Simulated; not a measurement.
In plane-wave PAW PBE+D3(BJ), Ge in the diamond structure (Fd-3m) relaxes to a = 5.700 Å. Ge has 4 nearest neighbours from 2.47 Å (tetrahedral).

Electronic character: no gap, with almost no states at the Fermi level (zero-gap or semimetallic). Gap from PBE+D3(BJ) with spin–orbit coupling: none (metallic).

The bulk modulus is 62.3 GPa.

Measured, for comparison: gap (eV) 0.79 [static lattice; as given in Anna Miglio, Véronique Brousseau-Couture, Emile Godbout et al., npj Computational Materials (2020), arXiv:2011.12765] against 0.00 (0.00 with spin–orbit coupling); a (Å) 5.644 [static lattice; 0 K; as given in Daniel Mejia-Rodriguez, S. B. Trickey, Physical review. B. (2018), arXiv:1807.09216] against 5.700; B₀ (GPa) 77.3 [static lattice; 0 K; as given in arXiv:2110.11888] against 62.3. The calculation is for a static lattice.

The cell was relaxed with PBE+D3(BJ) under the symmetry of its start. The volume moved by -23 % from the start of the relaxation. Spin–orbit coupling is left out wherever it is not named.

Potentials: the earlier of the program's two PAW sets.
